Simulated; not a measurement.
**NH₂O (doublet): the correlation ladder at distance N1–O2 = 1.075 Å, cc-pVDZ**

Aim: climb from Hartree-Fock through coupled cluster and multireference methods for NH₂O (doublet) at one geometry and basis, and see what each rung misses.

Computed with an electronic-structure code, Gaussian basis. Level: cc-pVDZ, core rule «outside noble gas», up to 2 orbitals frozen.

Plan: UHF; CCSD(T) on ROHF; CCSD(T) on UHF; BCCD(T) on ROHF; CISD; CCSDT(Q) on ROHF; CCSDT(Q) on UHF; CASSCF and MRCISD+Q, 3 electrons in 3 orbitals; CASSCF and NEVPT2, 3 electrons in 3 orbitals; CASSCF and MRCISD+Q, 13 electrons in 10 orbitals; CASSCF and NEVPT2, 13 electrons in 10 orbitals.

32 further runs of the same task are left out: 3 for a known fault of the program, 1 for a mislabelled method, 22 that didn't finish, 6 set aside as unsound or not needed.

**1. What is computed**

The geometry derives from a PBE0/def2-TZVP stationary point (not a proven minimum). One bond is set to the value named and the two fragments are kept rigid.

4 atoms, charge 0, spin multiplicity 2.

Atoms are counted from 1 here; the program's logs count them from 0.

Bond lengths: N1–O2 1.075 Å, N1–H3 1.026 Å, O2–H4 0.964 Å. Angles: O2–N1–H3 101.2°, N1–O2–H4 104.4°.

In the tables R marks a restricted open-shell determinant and U an unrestricted one; 'valence' is the active space of 13 electrons in 10 orbitals; 'pair' is the active space of 3 electrons in 3 orbitals; energies count from the table's Hartree-Fock row.

**2. UHF**

File in.yaml:

```yaml
crystal:
  periodic: [false, false, false]
  atoms:
    - {symbol: N, position_ang: [0.000000, -0.140384, 0.554704]}
    - {symbol: O, position_ang: [0.000000, 0.119234, -0.488475]}
    - {symbol: H, position_ang: [0.000000, 0.787851, 0.991692]}
    - {symbol: H, position_ang: [0.000000, -0.729664, -0.946310]}
basis:
  gaussian: {orbitals: cc-pVDZ}
magnetization: {spin_polarized: true, initial_magnetization: 1}
hamiltonian: {xc: hf}
output: {orbitals: {seedname: orbitals}}
```

On the command line:

```console
$ dft run in.yaml --threads 1 --pin off --events-out ev --progress --plain --max-ram 2393MiB
```

Log:

```text
Functional definition: HF
  name "HF"
  cite "Fock, Z. Phys. 61, 126 (1930) doi:10.1007/BF01340294"
  parent pbe
  exchange = exact_x
  correlation = 0
353 factors; integrals over basis functions are off by at most 1.4e-3 eV
mean field evaluation 1: about -3543.8900 eV, gradient 1.5e1 eV
mean field evaluation 2: about -3543.9970 eV, gradient 1.5e1 eV
mean field evaluation 4: about -3545.1156 eV, gradient 1.7e0 eV
mean field evaluation 8: about -3545.1431 eV, gradient 1.1e-1 eV
mean field -3545.14328265 eV, -130.2816126531 hartree, gradient 8.9e-5 eV, S^2 0.759316; 0 other end points of the search recorded, 0 dependent functions left out
reference -3545.14328265 eV, -130.2816126531 hartree; 9, 8 occupied and 29, 30 virtual orbitals, 353 factors
Total energy: -3545.14328265 eV, -130.2816126531 hartree
```

Wall time 0.12 s (1 thread of Intel Xeon 6975P-C, shared host).

From the report: ⟨S²⟩ of the determinant 0.759 (pure doublet: 0.75).

**3. CCSD(T) on ROHF**

in.yaml, as its differences from that of step 2:

```diff
@@ -9,4 +9,3 @@
   gaussian: {orbitals: cc-pVDZ}
-magnetization: {spin_polarized: true, initial_magnetization: 1}
-hamiltonian: {xc: hf}
-output: {orbitals: {seedname: orbitals}}
+magnetization: {spin_polarized: false, initial_magnetization: 1}
+correlation: {method: ccsd_t, electrons: outside_noble_gas}
```

Same command.

Log (excerpt; [...] marks lines left out):

```text
Functional definition: HF
  name "HF"
  cite "Fock, Z. Phys. 61, 126 (1930) doi:10.1007/BF01340294"
  parent pbe
[...]
353 factors; integrals over basis functions are off by at most 1.4e-3 eV
[...]
mean field -3544.99322034 eV, -130.2760979646 hartree, gradient 3.5e-6 eV, S^2 0.750000; 0 other end points of the search recorded, 0 dependent functions left out
2 core orbitals not correlated: weight in the atoms' cores, before any rotation towards them, 1.000 or more for the frozen orbitals, at most 0.000 for the correlated occupied ones
reference -3544.99322034 eV, -130.2760979646 hartree; 7, 6 occupied and 29, 30 virtual orbitals, 353 factors
second order -8.83160141 eV of doubles, -0.09731968 eV of singles
cycle   1  -9.19909190 eV  change   -2.7e-1 eV  update   5.0e-2
[...]
cycle   9  -9.42490553 eV  change    1.4e-6 eV  update   1.2e-5
perturbative correction -0.18187108 eV, -0.0066836390 hartree
Total energy: -3554.59999695 eV, -130.6291404935 hartree
```

Run time: 0.69 s. Hardware: 1 thread of Intel Xeon 6975P-C, shared host.

From the report: correlation -9.6068 eV; T1 0.014; largest double amplitude 0.03.

**4. CCSD(T) on UHF**

in.yaml, as its differences from that of step 3:

```diff
@@ -9,3 +9,3 @@
   gaussian: {orbitals: cc-pVDZ}
-magnetization: {spin_polarized: false, initial_magnetization: 1}
+magnetization: {spin_polarized: true, initial_magnetization: 1}
 correlation: {method: ccsd_t, electrons: outside_noble_gas}
```

Same command.

Log (excerpt; [...] marks lines left out):

```text
Functional definition: HF
  name "HF"
  cite "Fock, Z. Phys. 61, 126 (1930) doi:10.1007/BF01340294"
  parent pbe
[...]
353 factors; integrals over basis functions are off by at most 1.4e-3 eV
[...]
mean field -3545.14328265 eV, -130.2816126531 hartree, gradient 2.2e-6 eV, S^2 0.759316; 0 other end points of the search recorded, 0 dependent functions left out
2 core orbitals not correlated: weight in the atoms' cores, before any rotation towards them, 1.000 or more for the frozen orbitals, at most 0.000 for the correlated occupied ones
reference -3545.14328265 eV, -130.2816126531 hartree; 7, 6 occupied and 29, 30 virtual orbitals, 353 factors
second order -8.74038668 eV of doubles, -0.00000000 eV of singles
cycle   1  -9.04640794 eV  change   -3.1e-1 eV  update   5.0e-2
[...]
cycle   9  -9.27911789 eV  change    2.1e-6 eV  update   1.3e-5
perturbative correction -0.17779934 eV, -0.0065340054 hartree
Total energy: -3554.60019988 eV, -130.6291479512 hartree
```

It took 0.66 s on 1 thread of Intel Xeon 6975P-C, shared host.

From the report: ⟨S²⟩ of the determinant 0.759 (pure doublet: 0.75); correlation -9.4569 eV; T1 0.011; largest double amplitude 0.03.

**5. BCCD(T) on ROHF**

in.yaml, as its differences from that of step 4:

```diff
@@ -9,3 +9,3 @@
   gaussian: {orbitals: cc-pVDZ}
-magnetization: {spin_polarized: true, initial_magnetization: 1}
-correlation: {method: ccsd_t, electrons: outside_noble_gas}
+magnetization: {spin_polarized: false, initial_magnetization: 1}
+correlation: {method: bccd_t, electrons: outside_noble_gas}
```

Same command.

Log (excerpt; [...] marks lines left out):

```text
Functional definition: HF
  name "HF"
  cite "Fock, Z. Phys. 61, 126 (1930) doi:10.1007/BF01340294"
  parent pbe
[...]
353 factors; integrals over basis functions are off by at most 1.4e-3 eV
[...]
mean field -3544.99322034 eV, -130.2760979646 hartree, gradient 3.5e-6 eV, S^2 0.750000; 0 other end points of the search recorded, 0 dependent functions left out
2 core orbitals not correlated: weight in the atoms' cores, before any rotation towards them, 1.000 or more for the frozen orbitals, at most 0.000 for the correlated occupied ones
reference -3544.99322034 eV, -130.2760979646 hartree; 7, 6 occupied and 29, 30 virtual orbitals, 353 factors
second order -8.83160141 eV of doubles, -0.09731968 eV of singles
cycle   1  -9.21464555 eV  change   -2.8e-1 eV  update   5.0e-2
[...]
cycle   9  -9.42012081 eV  change   -5.9e-6 eV  update   1.2e-5
perturbative correction -0.18689974 eV, -0.0068684387 hartree
Total energy: -3554.60024089 eV, -130.6291494581 hartree
```

Run time: 0.9 s. Hardware: 1 thread of Intel Xeon 6975P-C, shared host.

From the report: correlation -9.6070 eV; largest double amplitude 0.03.

**6. CISD**

in.yaml, as its differences from that of step 5:

```diff
@@ -10,2 +10,2 @@
 magnetization: {spin_polarized: false, initial_magnetization: 1}
-correlation: {method: bccd_t, electrons: outside_noble_gas}
+correlation: {active_space: {ras: {orbitals: [6, 1, 29], electrons: 13, max_holes: 2, max_particles: 2}, fixed_orbitals: true}}
```

The command is unchanged.

Log:

```text
Functional definition: HF
  name "HF"
  cite "Fock, Z. Phys. 61, 126 (1930) doi:10.1007/BF01340294"
  parent pbe
  exchange = exact_x
  correlation = 0
353 factors; integrals over basis functions are off by at most 1.4e-3 eV
mean field evaluation 1: about -3543.8919 eV, gradient 2.0e1 eV
mean field evaluation 2: about -3543.9978 eV, gradient 2.0e1 eV
mean field evaluation 4: about -3544.9748 eV, gradient 2.0e0 eV
mean field evaluation 8: about -3544.9928 eV, gradient 1.7e-1 eV
mean field evaluation 16: about -3544.9932 eV, gradient 3.5e-6 eV
mean field -3544.99322034 eV, -130.2760979646 hartree, gradient 3.5e-6 eV, S^2 0.750000; 0 other end points of the search recorded, 0 dependent functions left out
reference -3544.99322034 eV, -130.2760979646 hartree; 9, 8 occupied and 29, 30 virtual orbitals, 353 factors
state -3553.79584643 eV, -130.5995885071 hartree
Total energy: -3553.79584643 eV, -130.5995885071 hartree
```

Run time: 2.8 s. Hardware: 1 thread of Intel Xeon 6975P-C, shared host.

From the report: 41,743 determinants.

**7. CCSDT(Q) on ROHF**

in.yaml, as its differences from that of step 6:

```diff
@@ -10,2 +10,2 @@
 magnetization: {spin_polarized: false, initial_magnetization: 1}
-correlation: {active_space: {ras: {orbitals: [6, 1, 29], electrons: 13, max_holes: 2, max_particles: 2}, fixed_orbitals: true}}
+correlation: {method: ccsdt_q, electrons: outside_noble_gas}
```

Same command.

Log (excerpt; [...] marks lines left out):

```text
Functional definition: HF
  name "HF"
  cite "Fock, Z. Phys. 61, 126 (1930) doi:10.1007/BF01340294"
  parent pbe
[...]
689 factors; integrals over basis functions are off by at most 1.9e-7 eV
[...]
mean field -3544.99329171 eV, -130.2761005875 hartree, gradient 3.5e-6 eV, S^2 0.750000; 0 other end points of the search recorded, 0 dependent functions left out
2 core orbitals not correlated: weight in the atoms' cores, before any rotation towards them, 1.000 or more for the frozen orbitals, at most 0.000 for the correlated occupied ones
reference -3544.99329171 eV, -130.2761005875 hartree; 7, 6 occupied and 29, 30 virtual orbitals, 689 factors
second order -8.83162215 eV of doubles, -0.09731917 eV of singles
cycle   1  -9.19908627 eV  change   -2.7e-1 eV  update   5.8e-2
[...]
cycle  15  -9.61484186 eV  change    8.8e-7 eV  update   7.0e-7
perturbative correction -0.01716725 eV, -0.0006308848 hartree
Total energy: -3554.62530082 eV, -130.6300703935 hartree
```

It took 21 s on 1 thread of Intel Xeon 6975P-C, shared host; peak memory 0.55 GiB.

From the report: correlation -9.6320 eV; T1 0.014; largest double amplitude 0.03.

**8. CCSDT(Q) on UHF**

in.yaml, as its differences from that of step 7:

```diff
@@ -9,3 +9,3 @@
   gaussian: {orbitals: cc-pVDZ}
-magnetization: {spin_polarized: false, initial_magnetization: 1}
+magnetization: {spin_polarized: true, initial_magnetization: 1}
 correlation: {method: ccsdt_q, electrons: outside_noble_gas}
```

Same command.

Log (excerpt; [...] marks lines left out):

```text
Functional definition: HF
  name "HF"
  cite "Fock, Z. Phys. 61, 126 (1930) doi:10.1007/BF01340294"
  parent pbe
[...]
689 factors; integrals over basis functions are off by at most 1.9e-7 eV
[...]
mean field -3545.14335308 eV, -130.2816152412 hartree, gradient 2.2e-6 eV, S^2 0.759316; 0 other end points of the search recorded, 0 dependent functions left out
2 core orbitals not correlated: weight in the atoms' cores, before any rotation towards them, 1.000 or more for the frozen orbitals, at most 0.000 for the correlated occupied ones
reference -3545.14335308 eV, -130.2816152412 hartree; 7, 6 occupied and 29, 30 virtual orbitals, 689 factors
second order -8.74040757 eV of doubles, -0.00000000 eV of singles
cycle   1  -9.04640296 eV  change   -3.1e-1 eV  update   5.8e-2
[...]
cycle  15  -9.46549866 eV  change    1.0e-6 eV  update   7.5e-7
perturbative correction -0.01712291 eV, -0.0006292552 hartree
Total energy: -3554.62597465 eV, -130.6300951564 hartree
```

Run time: 16 s. Hardware: 1 thread of Intel Xeon 6975P-C, shared host; peak memory 0.41 GiB.

From the report: ⟨S²⟩ of the determinant 0.759 (pure doublet: 0.75); correlation -9.4826 eV; T1 0.010; largest double amplitude 0.03.

[end of part 1 of 2]
